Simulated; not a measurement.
**NS (doublet): one geometry, many settings at distance N1–S2 = 3.312 Å**

Aim: run NS (doublet) at one geometry under a spread of methods and options, and see what each costs and gives.

Method: the settings change from run to run; program: unnamed code, Gaussian basis.

27 further runs of the same task are left out: 7 for a known fault of the program, 17 that didn't finish, 3 set aside as unsound or not needed.

**1. What is computed**

The geometry derives from a PBE0/def2-TZVP stationary point (not a proven minimum). One bond is set to the value named and the two fragments are kept rigid.

2 atoms, charge 0, spin multiplicity 2.

Atoms are counted from 1 here; the program's logs count them from 0.

No contacts short enough for the rule that draws bonds.

**2. MP2 on ROHF/cc-pVDZ**

Input file in.yaml:

```yaml
crystal:
  periodic: [false, false, false]
  atoms:
    - {symbol: N, position_ang: [0.000000, 0.000000, 0.000000]}
    - {symbol: S, position_ang: [0.000000, 0.000000, 3.312000]}
basis:
  gaussian: {orbitals: cc-pVDZ}
magnetization: {spin_polarized: false, initial_magnetization: 1}
correlation: {method: mp2, electrons: all}
scf: {lower_state_search: off}
```

Launch:

```
$ dft run in.yaml --threads 1 --pin off --events-out ev --progress --plain --max-ram 2393MiB
```

Log:

```text
Functional definition: HF
  name "HF"
  cite "Fock, Z. Phys. 61, 126 (1930) doi:10.1007/BF01340294"
  parent pbe
  exchange = exact_x
  correlation = 0
these checks for a lower state are left out or cut short: stability, starts, cluster_reference, orbital_swaps, neighbouring_geometries, increment
333 factors; integrals over basis functions are off by at most 1.2e-4 eV
mean field evaluation 1: about -12264.5092 eV, gradient 5.5e1 eV
mean field evaluation 2: about -12264.5140 eV, gradient 5.5e1 eV
mean field evaluation 4: about -12205.0289 eV, gradient 1.3e2 eV
mean field evaluation 8: about -12289.3668 eV, gradient 9.8e0 eV
mean field evaluation 16: about -12290.5266 eV, gradient 8.4e-7 eV
mean field -12290.52664349 eV, -451.6685233302 hartree, gradient 2.0e-6 eV, S^2 0.750000; 0 other end points of the search recorded, 0 dependent functions left out
reference -12290.52664349 eV, -451.6685233302 hartree; 12, 11 occupied and 20, 21 virtual orbitals, 333 factors
second order -5.12879431 eV of doubles, -0.07086903 eV of singles
Total energy: -12295.72630683 eV, -451.8596074334 hartree
Checks for a lower state left out: stability, starts, cluster_reference, orbital_swaps, neighbouring_geometries, increment
```

It took 0.15 s on 1 thread of Intel Xeon Platinum 8488C, shared host.

**3. BCCD on UHF/6-31G***

Input file in.yaml:

```yaml
crystal:
  periodic: [false, false, false]
  atoms:
    - {symbol: N, position_ang: [0.000000, 0.000000, 0.000000]}
    - {symbol: S, position_ang: [0.000000, 0.000000, 3.312000]}
basis:
  gaussian: {orbitals: "6-31G*"}
magnetization: {spin_polarized: true, initial_magnetization: 1}
hamiltonian: {pseudopotentials: {relativity: scalar}}
correlation: {method: bccd, electrons: valence}
output: {forces: true}
```

Same command.

Log, cut to the lines that bear on the results:

```text
Functional definition: HF
  name "HF"
  cite "Fock, Z. Phys. 61, 126 (1930) doi:10.1007/BF01340294"
  parent pbe
[...]
303 factors; integrals over basis functions are off by at most 3.8e-4 eV
[...]
mean field -12322.77311197 eV, -452.8535591891 hartree, gradient 8.2e-6 eV, S^2 2.749118; 23 other end points of the search recorded, 0 dependent functions left out
determinant -12322.77311197 eV, -452.8535591891 hartree, with singles and doubles -12327.77072443 eV, -453.0372180597 hartree
determinant -12322.70875907 eV, -452.8511942638 hartree, with singles and doubles -12327.70350807 eV, -453.0347479041 hartree
determinant -12321.10855495 eV, -452.7923878471 hartree, with singles and doubles -12326.82550175 eV, -453.0024817669 hartree
determinant -12321.10606979 eV, -452.7922965191 hartree, with singles and doubles -12326.83122447 eV, -453.0026920730 hartree
[...]
determinant -12322.77311197 eV, -452.8535591891 hartree, with singles and doubles -12327.77088841 eV, -453.0372240859 hartree
determinant -12322.70875907 eV, -452.8511942638 hartree, with singles and doubles -12327.70343944 eV, -453.0347453819 hartree
6 core orbitals not correlated: weight in the atoms' cores, before any rotation towards them, 1.000 or more for the frozen orbitals, at most 0.000 for the correlated occupied ones
reference -12322.77311197 eV, -452.8535591891 hartree; 6, 5 occupied and 22, 23 virtual orbitals, 303 factors
second order -4.07914161 eV of doubles, -0.00000000 eV of singles
cycle   1  -4.99642894 eV  change    1.3e-3 eV  update   1.5e-3
[...]
cycle  19  -4.99606400 eV  change   -8.9e-9 eV  update   2.8e-8
[...]
Total energy: -12327.76917597 eV, -453.0371611548 hartree
Relativity: scalar
Atom 0 at     0.000000     0.000000     0.000000 Å, force    -0.000000     0.000000     0.039519 eV/Å
Atom 1 at     0.000000     0.000000     3.312000 Å, force    -0.000000    -0.000000    -0.039519 eV/Å
Dipole moment:     0.000000     0.000000    -0.012762 e Å
```

It took 4.9 s on 1 thread of Intel Xeon Platinum 8488C, shared host.

From the report: ⟨S²⟩ of the determinant 2.749 (pure doublet: 0.75); correlation -4.9961 eV; largest double amplitude 0.04. The determinant is far from a pure spin state, so its energy mixes those of several spin states (harmless only where they are near-degenerate, as at dissociation).

**4. MRCISD+Q(relaxed)(11,7)/cc-pVDZ**

Input file in.yaml:

```yaml
crystal:
  periodic: [false, false, false]
  atoms:
    - {symbol: N, position_ang: [0.000000, 0.000000, 0.000000]}
    - {symbol: S, position_ang: [0.000000, 0.000000, 3.312000]}
basis:
  gaussian: {orbitals: cc-pVDZ}
magnetization: {spin_polarized: false, initial_magnetization: 1}
correlation: {method: fic_mrcisd_q_relaxed, electrons: valence, active_space: {window: {electrons: 11, orbitals: 7}, states: [{multiplicity: 2, weights: [0.5, 1, 1]}], root: 0}}
```

Same command.

Log:

```text
Functional definition: HF
  name "HF"
  cite "Fock, Z. Phys. 61, 126 (1930) doi:10.1007/BF01340294"
  parent pbe
  exchange = exact_x
  correlation = 0
548 factors; integrals over basis functions are off by at most 2.0e-7 eV
mean field evaluation 1: about -12264.5092 eV, gradient 5.5e1 eV
mean field evaluation 2: about -12264.5140 eV, gradient 5.5e1 eV
mean field evaluation 4: about -12205.0289 eV, gradient 1.3e2 eV
mean field evaluation 8: about -12289.3668 eV, gradient 9.8e0 eV
mean field evaluation 16: about -12290.5267 eV, gradient 8.5e-7 eV
mean field evaluation 32: about -12290.3021 eV, gradient 1.5e0 eV
mean field evaluation 64: about -12290.4179 eV, gradient 1.3e-6 eV
mean field evaluation 96: about -12290.2778 eV, gradient 2.1e-1 eV
mean field evaluation 128: about -12290.4139 eV, gradient 3.3e-2 eV
mean field evaluation 160: about -12290.4085 eV, gradient 2.0e0 eV
mean field evaluation 192: about -12290.4905 eV, gradient 2.0e-1 eV
mean field evaluation 224: about -12290.3466 eV, gradient 4.7e-1 eV
mean field evaluation 256: about -12290.4002 eV, gradient 2.2e-2 eV
mean field evaluation 288: about -12289.7323 eV, gradient 9.4e0 eV
mean field evaluation 320: about -12290.1771 eV, gradient 3.3e-1 eV
mean field evaluation 352: about -12290.3423 eV, gradient 1.1e-1 eV
mean field evaluation 384: about -12205.0615 eV, gradient 1.3e2 eV
mean field evaluation 416: about -12290.2617 eV, gradient 3.5e-6 eV
mean field -12290.52665374 eV, -451.6685237067 hartree, gradient 2.0e-6 eV, S^2 0.750000; 24 other end points of the search recorded, 0 dependent functions left out
reference -12290.52665374 eV, -451.6685237067 hartree; 12, 11 occupied and 20, 21 virtual orbitals, 548 factors
state -12292.56292151 eV, -451.7433551670 hartree
state -12292.55325688 eV, -451.7429999984 hartree
state -12292.44708594 eV, -451.7390982886 hartree
contracted CI cycle   1: correlation 0.00000000 eV, 0.0000000000 hartree, residual 1.96e1 eV
contracted CI cycle   2: correlation -5.29806496 eV, -0.1947002962 hartree, residual 3.23e0 eV
contracted CI cycle   3: correlation -5.50163918 eV, -0.2021815108 hartree, residual 1.05e0 eV
contracted CI cycle   4: correlation -5.53232079 eV, -0.2033090392 hartree, residual 5.94e-1 eV
contracted CI cycle   5: correlation -5.54071506 eV, -0.2036175228 hartree, residual 5.32e-1 eV
contracted CI cycle   6: correlation -5.55225017 eV, -0.2040414304 hartree, residual 5.35e-1 eV
contracted CI cycle   7: correlation -5.55913294 eV, -0.2042943673 hartree, residual 3.81e-1 eV
contracted CI cycle   8: correlation -5.56163322 eV, -0.2043862511 hartree, residual 2.01e-1 eV
contracted CI cycle   9: correlation -5.56225523 eV, -0.2044091096 hartree, residual 7.09e-2 eV
contracted CI cycle  10: correlation -5.56234064 eV, -0.2044122483 hartree, residual 3.03e-2 eV
contracted CI cycle  11: correlation -5.56236129 eV, -0.2044130070 hartree, residual 1.21e-2 eV
contracted CI cycle  12: correlation -5.56236744 eV, -0.2044132330 hartree, residual 9.72e-3 eV
contracted CI cycle  13: correlation -5.56237022 eV, -0.2044133353 hartree, residual 5.33e-3 eV
contracted CI cycle  14: correlation -5.56237075 eV, -0.2044133546 hartree, residual 1.63e-3 eV
contracted CI cycle  15: correlation -5.56237080 eV, -0.2044133565 hartree, residual 6.29e-4 eV
state -12292.56292151 eV, -451.7433551670 hartree; corrected -12298.71721351 eV, -451.9695212265 hartree
contracted CI cycle   1: correlation 0.00000000 eV, 0.0000000000 hartree, residual 1.96e1 eV
contracted CI cycle   2: correlation -5.30475494 eV, -0.1949461482 hartree, residual 3.24e0 eV
contracted CI cycle   3: correlation -5.50882192 eV, -0.2024454716 hartree, residual 1.06e0 eV
contracted CI cycle   4: correlation -5.53867332 eV, -0.2035424902 hartree, residual 6.07e-1 eV
contracted CI cycle   5: correlation -5.54785367 eV, -0.2038798620 hartree, residual 5.24e-1 eV
contracted CI cycle   6: correlation -5.56061811 eV, -0.2043489463 hartree, residual 5.28e-1 eV
contracted CI cycle   7: correlation -5.56762177 eV, -0.2046063260 hartree, residual 3.30e-1 eV
contracted CI cycle   8: correlation -5.56950291 eV, -0.2046754570 hartree, residual 1.36e-1 eV
contracted CI cycle   9: correlation -5.56981279 eV, -0.2046868447 hartree, residual 4.39e-2 eV
contracted CI cycle  10: correlation -5.56984948 eV, -0.2046881929 hartree, residual 1.76e-2 eV
contracted CI cycle  11: correlation -5.56985817 eV, -0.2046885123 hartree, residual 1.09e-2 eV
contracted CI cycle  12: correlation -5.56986357 eV, -0.2046887110 hartree, residual 8.60e-3 eV
contracted CI cycle  13: correlation -5.56986505 eV, -0.2046887652 hartree, residual 4.00e-3 eV
contracted CI cycle  14: correlation -5.56986534 eV, -0.2046887759 hartree, residual 1.29e-3 eV
state -12292.55325688 eV, -451.7429999984 hartree; corrected -12298.71749985 eV, -451.9695317492 hartree
contracted CI cycle   1: correlation 0.00000000 eV, 0.0000000000 hartree, residual 1.96e1 eV
contracted CI cycle   2: correlation -5.29180461 eV, -0.1944702326 hartree, residual 3.26e0 eV
contracted CI cycle   3: correlation -5.49786566 eV, -0.2020428365 hartree, residual 1.07e0 eV
contracted CI cycle   4: correlation -5.52917405 eV, -0.2031933986 hartree, residual 6.15e-1 eV
contracted CI cycle   5: correlation -5.53878931 eV, -0.2035467527 hartree, residual 5.43e-1 eV
contracted CI cycle   6: correlation -5.55171741 eV, -0.2040218516 hartree, residual 5.72e-1 eV
contracted CI cycle   7: correlation -5.56034155 eV, -0.2043387830 hartree, residual 3.46e-1 eV
contracted CI cycle   8: correlation -5.56243200 eV, -0.2044156055 hartree, residual 1.38e-1 eV
contracted CI cycle   9: correlation -5.56276216 eV, -0.2044277387 hartree, residual 4.39e-2 eV
contracted CI cycle  10: correlation -5.56279373 eV, -0.2044288991 hartree, residual 1.52e-2 eV
contracted CI cycle  11: correlation -5.56279768 eV, -0.2044290442 hartree, residual 5.59e-3 eV
contracted CI cycle  12: correlation -5.56279850 eV, -0.2044290743 hartree, residual 3.24e-3 eV
contracted CI cycle  13: correlation -5.56279885 eV, -0.2044290873 hartree, residual 2.72e-3 eV
contracted CI cycle  14: correlation -5.56279911 eV, -0.2044290968 hartree, residual 1.58e-3 eV
state -12292.44708594 eV, -451.7390982886 hartree; corrected -12298.60678342 eV, -451.9654629954 hartree
state -12292.54499729 eV, -451.7426964641 hartree
state -12292.51511922 eV, -451.7415984653 hartree
state -12292.48262026 eV, -451.7404041507 hartree
contracted CI cycle   1: correlation 0.00000000 eV, 0.0000000000 hartree, residual 1.96e1 eV
contracted CI cycle   2: correlation -5.28234473 eV, -0.1941225881 hartree, residual 3.29e0 eV
contracted CI cycle   3: correlation -5.48472141 eV, -0.2015597942 hartree, residual 1.20e0 eV
contracted CI cycle   4: correlation -5.51090420 eV, -0.2025219940 hartree, residual 7.90e-1 eV
contracted CI cycle   5: correlation -5.52854443 eV, -0.2031702604 hartree, residual 5.55e-1 eV
contracted CI cycle   6: correlation -5.53810148 eV, -0.2035214756 hartree, residual 5.60e-1 eV
contracted CI cycle   7: correlation -5.55061371 eV, -0.2039812913 hartree, residual 4.64e-1 eV
contracted CI cycle   8: correlation -5.55459438 eV, -0.2041275785 hartree, residual 2.56e-1 eV
contracted CI cycle   9: correlation -5.55565038 eV, -0.2041663857 hartree, residual 8.15e-2 eV
contracted CI cycle  10: correlation -5.55575897 eV, -0.2041703762 hartree, residual 3.06e-2 eV
contracted CI cycle  11: correlation -5.55577729 eV, -0.2041710496 hartree, residual 1.18e-2 eV
contracted CI cycle  12: correlation -5.55578193 eV, -0.2041712200 hartree, residual 7.92e-3 eV
contracted CI cycle  13: correlation -5.55578377 eV, -0.2041712879 hartree, residual 4.86e-3 eV
contracted CI cycle  14: correlation -5.55578425 eV, -0.2041713054 hartree, residual 2.04e-3 eV
contracted CI cycle  15: correlation -5.55578433 eV, -0.2041713084 hartree, residual 1.05e-3 eV
state -12292.54499729 eV, -451.7426964641 hartree; corrected -12298.69681677 eV, -451.9687716600 hartree
contracted CI cycle   1: correlation 0.00000000 eV, 0.0000000000 hartree, residual 1.96e1 eV
contracted CI cycle   2: correlation -5.28680743 eV, -0.1942865897 hartree, residual 3.29e0 eV
contracted CI cycle   3: correlation -5.49019158 eV, -0.2017608193 hartree, residual 1.19e0 eV
contracted CI cycle   4: correlation -5.51650903 eV, -0.2027279677 hartree, residual 7.77e-1 eV
contracted CI cycle   5: correlation -5.53404219 eV, -0.2033722994 hartree, residual 5.53e-1 eV
contracted CI cycle   6: correlation -5.54374984 eV, -0.2037290490 hartree, residual 5.62e-1 eV
contracted CI cycle   7: correlation -5.55670748 eV, -0.2042052333 hartree, residual 4.45e-1 eV
contracted CI cycle   8: correlation -5.56063255 eV, -0.2043494771 hartree, residual 2.00e-1 eV
contracted CI cycle   9: correlation -5.56129089 eV, -0.2043736706 hartree, residual 5.78e-2 eV
contracted CI cycle  10: correlation -5.56134809 eV, -0.2043757727 hartree, residual 1.71e-2 eV
contracted CI cycle  11: correlation -5.56135332 eV, -0.2043759649 hartree, residual 7.60e-3 eV
contracted CI cycle  12: correlation -5.56135520 eV, -0.2043760341 hartree, residual 6.64e-3 eV
contracted CI cycle  13: correlation -5.56135673 eV, -0.2043760901 hartree, residual 5.91e-3 eV
contracted CI cycle  14: correlation -5.56135748 eV, -0.2043761179 hartree, residual 3.09e-3 eV
contracted CI cycle  15: correlation -5.56135767 eV, -0.2043761248 hartree, residual 1.57e-3 eV
state -12292.51511922 eV, -451.7415984653 hartree; corrected -12298.67462050 eV, -451.9679559624 hartree
contracted CI cycle   1: correlation 0.00000000 eV, 0.0000000000 hartree, residual 1.96e1 eV
contracted CI cycle   2: correlation -5.29055470 eV, -0.1944242991 hartree, residual 3.25e0 eV
contracted CI cycle   3: correlation -5.49474001 eV, -0.2019279710 hartree, residual 1.09e0 eV
contracted CI cycle   4: correlation -5.52333180 eV, -0.2029786997 hartree, residual 6.56e-1 eV
contracted CI cycle   5: correlation -5.53619716 eV, -0.2034514929 hartree, residual 5.31e-1 eV
contracted CI cycle   6: correlation -5.54994986 eV, -0.2039568954 hartree, residual 5.66e-1 eV
contracted CI cycle   7: correlation -5.55713204 eV, -0.2042208359 hartree, residual 3.80e-1 eV
contracted CI cycle   8: correlation -5.55979035 eV, -0.2043185270 hartree, residual 1.27e-1 eV
contracted CI cycle   9: correlation -5.56003790 eV, -0.2043276242 hartree, residual 4.73e-2 eV
contracted CI cycle  10: correlation -5.56007779 eV, -0.2043290899 hartree, residual 1.52e-2 eV
contracted CI cycle  11: correlation -5.56008286 eV, -0.2043292764 hartree, residual 7.43e-3 eV
contracted CI cycle  12: correlation -5.56008490 eV, -0.2043293513 hartree, residual 5.65e-3 eV
contracted CI cycle  13: correlation -5.56008577 eV, -0.2043293832 hartree, residual 3.32e-3 eV
contracted CI cycle  14: correlation -5.56008600 eV, -0.2043293917 hartree, residual 1.14e-3 eV
contracted CI cycle  15: correlation -5.56008604 eV, -0.2043293934 hartree, residual 8.47e-4 eV
contracted CI cycle  16: correlation -5.56008608 eV, -0.2043293948 hartree, residual 9.32e-4 eV
contracted CI cycle  17: correlation -5.56008611 eV, -0.2043293958 hartree, residual 6.25e-4 eV
contracted CI cycle  18: correlation -5.56008612 eV, -0.2043293962 hartree, residual 2.80e-4 eV
state -12292.48262026 eV, -451.7404041507 hartree; corrected -12298.63795544 eV, -451.9666085461 hartree
state -12292.56292151 eV, -451.7433551670 hartree; corrected -12298.71721351 eV, -451.9695212265 hartree
state -12292.55325688 eV, -451.7429999984 hartree; corrected -12298.71749985 eV, -451.9695317492 hartree
state -12292.44708594 eV, -451.7390982886 hartree; corrected -12298.60678342 eV, -451.9654629954 hartree
state -12292.52729234 eV, -451.7420458194 hartree
state -12292.52668594 eV, -451.7420235345 hartree
state -12292.47255773 eV, -451.7400343593 hartree
contracted CI cycle   1: correlation -0.00000000 eV, -0.0000000000 hartree, residual 1.96e1 eV
contracted CI cycle   2: correlation -5.29261346 eV, -0.1944999571 hartree, residual 3.30e0 eV
contracted CI cycle   3: correlation -5.49730704 eV, -0.2020223074 hartree, residual 1.20e0 eV
contracted CI cycle   4: correlation -5.52358008 eV, -0.2029878238 hartree, residual 7.90e-1 eV
contracted CI cycle   5: correlation -5.54128653 eV, -0.2036385241 hartree, residual 5.55e-1 eV
contracted CI cycle   6: correlation -5.55075044 eV, -0.2039863162 hartree, residual 5.59e-1 eV
contracted CI cycle   7: correlation -5.56362182 eV, -0.2044593308 hartree, residual 4.48e-1 eV
contracted CI cycle   8: correlation -5.56756060 eV, -0.2046040780 hartree, residual 2.17e-1 eV
contracted CI cycle   9: correlation -5.56831144 eV, -0.2046316712 hartree, residual 7.00e-2 eV
contracted CI cycle  10: correlation -5.56839056 eV, -0.2046345788 hartree, residual 2.85e-2 eV
contracted CI cycle  11: correlation -5.56840577 eV, -0.2046351376 hartree, residual 1.19e-2 eV
contracted CI cycle  12: correlation -5.56841039 eV, -0.2046353073 hartree, residual 7.86e-3 eV
contracted CI cycle  13: correlation -5.56841222 eV, -0.2046353745 hartree, residual 4.73e-3 eV
contracted CI cycle  14: correlation -5.56841267 eV, -0.2046353912 hartree, residual 1.88e-3 eV
contracted CI cycle  15: correlation -5.56841274 eV, -0.2046353939 hartree, residual 9.75e-4 eV
state -12292.52729234 eV, -451.7420458194 hartree; corrected -12298.69505519 eV, -451.9687069232 hartree
contracted CI cycle   1: correlation 0.00000000 eV, 0.0000000000 hartree, residual 1.96e1 eV
contracted CI cycle   2: correlation -5.27955988 eV, -0.1940202471 hartree, residual 3.28e0 eV
contracted CI cycle   3: correlation -5.48177268 eV, -0.2014514304 hartree, residual 1.19e0 eV
contracted CI cycle   4: correlation -5.50803628 eV, -0.2024165999 hartree, residual 7.78e-1 eV
contracted CI cycle   5: correlation -5.52557340 eV, -0.2030610771 hartree, residual 5.54e-1 eV
contracted CI cycle   6: correlation -5.53534097 eV, -0.2034200285 hartree, residual 5.64e-1 eV
contracted CI cycle   7: correlation -5.54837164 eV, -0.2038988968 hartree, residual 4.46e-1 eV
contracted CI cycle   8: correlation -5.55234348 eV, -0.2040448593 hartree, residual 1.97e-1 eV
contracted CI cycle   9: correlation -5.55297378 eV, -0.2040680225 hartree, residual 5.75e-2 eV
contracted CI cycle  10: correlation -5.55303031 eV, -0.2040700997 hartree, residual 1.73e-2 eV
contracted CI cycle  11: correlation -5.55303560 eV, -0.2040702945 hartree, residual 7.61e-3 eV
contracted CI cycle  12: correlation -5.55303751 eV, -0.2040703644 hartree, residual 6.44e-3 eV
contracted CI cycle  13: correlation -5.55303895 eV, -0.2040704175 hartree, residual 5.76e-3 eV
contracted CI cycle  14: correlation -5.55303967 eV, -0.2040704439 hartree, residual 3.07e-3 eV
contracted CI cycle  15: correlation -5.55303986 eV, -0.2040704509 hartree, residual 1.53e-3 eV
state -12292.52668594 eV, -451.7420235345 hartree; corrected -12298.67592116 eV, -451.9680037606 hartree
contracted CI cycle   1: correlation 0.00000000 eV, 0.0000000000 hartree, residual 1.96e1 eV
contracted CI cycle   2: correlation -5.28864699 eV, -0.1943541920 hartree, residual 3.25e0 eV
contracted CI cycle   3: correlation -5.49310838 eV, -0.2018680095 hartree, residual 1.08e0 eV
contracted CI cycle   4: correlation -5.52208173 eV, -0.2029327606 hartree, residual 6.39e-1 eV
contracted CI cycle   5: correlation -5.53453798 eV, -0.2033905192 hartree, residual 5.27e-1 eV
contracted CI cycle   6: correlation -5.54889847 eV, -0.2039182578 hartree, residual 5.30e-1 eV
contracted CI cycle   7: correlation -5.55542619 eV, -0.2041581470 hartree, residual 3.70e-1 eV
contracted CI cycle   8: correlation -5.55815156 eV, -0.2042583023 hartree, residual 1.09e-1 eV
contracted CI cycle   9: correlation -5.55835313 eV, -0.2042657101 hartree, residual 3.38e-2 eV
contracted CI cycle  10: correlation -5.55837275 eV, -0.2042664309 hartree, residual 1.11e-2 eV
contracted CI cycle  11: correlation -5.55837507 eV, -0.2042665162 hartree, residual 4.70e-3 eV
contracted CI cycle  12: correlation -5.55837587 eV, -0.2042665455 hartree, residual 4.17e-3 eV
contracted CI cycle  13: correlation -5.55837662 eV, -0.2042665733 hartree, residual 3.86e-3 eV
contracted CI cycle  14: correlation -5.55837700 eV, -0.2042665872 hartree, residual 2.10e-3 eV
contracted CI cycle  15: correlation -5.55837712 eV, -0.2042665915 hartree, residual 1.12e-3 eV
state -12292.47255773 eV, -451.7400343593 hartree; corrected -12298.62531549 eV, -451.9661440368 hartree
state -12292.56292151 eV, -451.7433551670 hartree; corrected -12298.71721351 eV, -451.9695212265 hartree
state -12292.55325688 eV, -451.7429999984 hartree; corrected -12298.71749985 eV, -451.9695317492 hartree
state -12292.44708594 eV, -451.7390982886 hartree; corrected -12298.60678342 eV, -451.9654629954 hartree
the orbitals are reached from a further start. From the first start the search ends at -12292.50809153 eV, -451.7413402024 hartree
Total energy: -12298.71721351 eV, -451.9695212265 hartree
```

Wall time 11 s (1 thread of Intel Xeon Platinum 8488C, shared host).

From the report: 36 determinants; active occupations (of the averaged states) 2.00, 2.00, 1.60, 1.60, 1.42, 1.38, 1.00.

(Part 1 of 2 ends here.)
